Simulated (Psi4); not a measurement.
# NClO (nitrosyl chloride), step by step

Aim: a geometry optimisation (CAM-B3LYP-D3(BJ)/pcseg-1), then vibrational wavenumbers of NClO (nitrosyl chloride). 

The results are computed with Psi4 1.11.

**Experimental background.**

From NIST CCCBDB, for the gas: dipole moment 1.9 D.

How close the calculation comes is told below.

**1. The system as given**

NClO: 3 atoms, total charge 0, spin state singlet. SMILES: `O=NCl`. The coordinates come from a GFN2-xTB relaxation. The run starts from this shape.

Bond lengths: O1–N2 1.163 Å, N2–Cl3 1.793 Å. Angles: O1–N2–Cl3 115.6°.

**2. A geometry optimisation at CAM-B3LYP-D3(BJ)/pcseg-1 (density fitting) (run 1)**

Input file clno.in:

```
memory 1600 MB

molecule molecule1 {
  0 1
  O      1.88112787    -0.61612631     0.96876810
  N      0.01107380    -1.04197609    -0.10595694
  Cl    -1.89220167     1.65812129    -0.86281115
  units bohr
}

set basis pcseg-1
set geom_maxiter 60

energy_value = opt("cam-b3lyp-d3bj2b")
```

Run with:

```sh
$ psi4 -i clno.in -o clno.out -n 1
```

clno.out:

```text
[...]
  Running in cs symmetry.
[...]
  Nuclear repulsion =   89.088564094403523
[...]
  Multiplicity = 1
[...]
  Nalpha       = 16
  Nbeta        = 16
[...]
    Number of basis functions: 46
[...]
   @DF-RKS iter   1:  -589.96188769569142   -3.02785e-01   9.78723e-03 ADIIS/DIIS
[...]
   @DF-RKS iter   8:  -590.01559365473236   -1.13687e-12   8.12572e-09 DIIS
[...]
    Orbital Energies [Eh]
    ---------------------
    Doubly Occupied:
       1Ap  -101.573827     2Ap   -19.387358     3Ap   -14.640086
       4Ap    -9.514823     5Ap    -7.283201     1App   -7.275610
       6Ap    -7.274094     7Ap    -1.417164     8Ap    -0.911347
       9Ap    -0.792613    10Ap    -0.655246     2App   -0.652227
      11Ap    -0.628463     3App   -0.385901    12Ap    -0.382022
      13Ap    -0.368725
[...]
  @DF-RKS Final Energy:  -590.01559365473236
   => Energetics <=
    Nuclear Repulsion Energy =             85.0791777071878244
    One-Electron Energy =                -981.1362818254423246
    Two-Electron Energy =                 339.0038532181781648
    DFT Exchange-Correlation Energy =     -32.9612686061923412
    Empirical Dispersion Energy =          -0.0010741484636549
    VV10 Nonlocal Energy =                  0.0000000000000000
    Total Energy =                       -590.0155936547323563
[...]
 Multipole Moments:
 ------------------------------------------------------------------------------------
     Multipole            Electronic (a.u.)      Nuclear  (a.u.)        Total (a.u.)
 ------------------------------------------------------------------------------------
 L = 1.  Multiply by 2.5417464519 to convert [e a0] to [Debye]
 Dipole X            :         -0.1405539            0.7637499            0.6231960
 Dipole Y            :          0.0550713           -0.6059347           -0.5508634
 Dipole Z            :          0.0000000            0.0000000            0.0000000
 Magnitude           :                                                    0.8317594
[...]
  -Total Gradient:
     Atom            X                  Y                   Z
    ------   -----------------  -----------------  -----------------
       1       -0.000063118548    -0.000045134421     0.000000000000
       2       -0.000001949848     0.000066024330     0.000000000000
       3        0.000044334548    -0.000046862879     0.000000000000
[...]
    Final optimized geometry and variables:
    Molecular point group: cs
    Full point group: Cs
    Geometry (in Bohr), charge = 0, multiplicity = 1:
    O            2.790092270552    -1.214406278168     0.000000000000
    N            0.719309233497    -1.734280659250     0.000000000000
    CL          -1.564244288320     1.249957656494     0.000000000000
    Psi4 run time: 0:00:22.10
[...]
```

Standard output:

```text
Optimizer: Optimization complete!
```

It took 24 s on 1 thread of Intel Xeon Platinum 8259CL at 2.50GHz (Skylake/Cascade Lake), shared host; peak memory 0.33 GiB.

Steps, from the record of the run:

```csv
step,energy from the first frame kept (eV),largest force (eV/Å)
0,0.0000,2.5118
1,-0.0988,1.6732
2,-0.1728,0.3067
3,-0.1755,0.1119
4,-0.1757,0.0177
5,-0.1757,0.0040
```

After the run. Bond lengths: O1–N2 1.130 Å, N2–Cl3 1.988 Å. Angles: O1–N2–Cl3 113.3°.

**3. Vibrational wavenumbers at CAM-B3LYP-D3(BJ)/pcseg-1 (density fitting) (run 2)**

Input file job.in:

```
memory 1.6 GB

molecule m {
  0 1
  O      1.94644625    -0.69283785     0.99645825
  N      0.15566619    -1.21041872    -0.04451439
  Cl    -1.97997944     1.76066161    -0.90008033
  units au
  symmetry c1
}

set reference rks
set t 400.0
set rotational_symmetry_number 1

e, wfn = freq("cam-b3lyp-d3(bj)/pcseg-1", return_wfn=True)
```

Run with:

```sh
$ psi4 -i job.in -o job.out -n 1
```

job.out (excerpt; [...] marks lines left out):

```text
[...]
  Running in c1 symmetry.
[...]
  Nuclear repulsion =   85.079192061171611
[...]
  Multiplicity = 1
[...]
  Nalpha       = 16
  Nbeta        = 16
[...]
    Number of basis functions: 46
[...]
   @DF-RKS iter   1:  -589.96016238821107   -4.00338e-01   7.10649e-03 DIIS/ADIIS
[...]
   @DF-RKS iter  12:  -590.01559365518142   -1.13687e-12   4.99136e-09 DIIS
[...]
    Orbital Energies [Eh]
    ---------------------
    Doubly Occupied:
       1A   -101.573827     2A    -19.387358     3A    -14.640086
       4A     -9.514823     5A     -7.283200     6A     -7.275609
       7A     -7.274094     8A     -1.417164     9A     -0.911347
      10A     -0.792613    11A     -0.655246    12A     -0.652227
      13A     -0.628464    14A     -0.385901    15A     -0.382022
      16A     -0.368725
[...]
  @DF-RKS Final Energy:  -590.01559365518142
   => Energetics <=
    Nuclear Repulsion Energy =             85.0791854788119508
    One-Electron Energy =                -981.1362987387809653
    Two-Electron Energy =                 339.0038627466561252
    DFT Exchange-Correlation Energy =     -32.9612689934062715
    Empirical Dispersion Energy =          -0.0010741484622310
    VV10 Nonlocal Energy =                  0.0000000000000000
    Total Energy =                       -590.0155936551813056
[...]
 Multipole Moments:
[...]
  -Total Gradient:
     Atom            X                  Y                   Z
    ------   -----------------  -----------------  -----------------
       1       -0.000063938125    -0.000045352319     0.000000058140
       2       -0.000001165640     0.000066294231    -0.000000052265
       3        0.000044369870    -0.000046914927     0.000000021929
[...]
  ==> Harmonic Vibrational Analysis <==
[...]
  Freq [cm^-1]                 343.3738            621.5328           1986.5090
[...]
  IR activ [km/mol]            102.0087            137.1532            712.1898
[...]
  Total E_0, Enthalpy at 0 [K]                                                         -590.00886983 [Eh]
[...]
  Total H, Enthalpy at  400.00 [K]                                                     -590.00281520 [Eh]
[...]
  Total G, Gibbs energy at  400.00 [K]                                                 -590.04459597 [Eh]
[...]
```

The script printed:

```text
Warning: used thermodynamics relations inappropriate for low-frequency modes: ['343.3738' '621.5328']
```

Run time: 44 s. Hardware: 1 thread of Intel Xeon Platinum 8259CL at 2.50GHz (Skylake/Cascade Lake), shared host; peak memory 0.32 GiB.

**4. What came out**

| quantity | value |
| --- | --- |
| run 1, CAM-B3LYP-D3(BJ)/pcseg-1: total energy at the end | -590.01559 Eh |
| run 1, CAM-B3LYP-D3(BJ)/pcseg-1: dipole moment | 2.11 D |
| run 1, CAM-B3LYP-D3(BJ)/pcseg-1: HOMO energy | -10.03 eV |
| run 1, CAM-B3LYP-D3(BJ)/pcseg-1: LUMO energy | -2.63 eV |
| run 1, CAM-B3LYP-D3(BJ)/pcseg-1: HOMO–LUMO gap | 7.40 eV |
| run 1, CAM-B3LYP-D3(BJ)/pcseg-1: dispersion energy | -2.82 kJ/mol |
| run 2, CAM-B3LYP-D3(BJ)/pcseg-1: lowest harmonic wavenumber | 343 cm⁻¹ |
| run 2, CAM-B3LYP-D3(BJ)/pcseg-1: highest harmonic wavenumber | 1987 cm⁻¹ |
| run 2, CAM-B3LYP-D3(BJ)/pcseg-1: zero-point energy | 17.7 kJ/mol |
| run 2, CAM-B3LYP-D3(BJ)/pcseg-1: ideal-gas entropy at 400 K (symmetry number 1 as used) | 65.5 cal/(mol K) |

What this shows: The optimisation (run 1, CAM-B3LYP-D3(BJ)/pcseg-1) took 6 steps and changed the energy by -0.176 eV. All 3 modes (run 2, CAM-B3LYP-D3(BJ)/pcseg-1) are real, so the shape is a minimum at this level. The measured dipole moment is 1.90 D (NIST CCCBDB); the computed value is 0.21 D (11 %) too high.
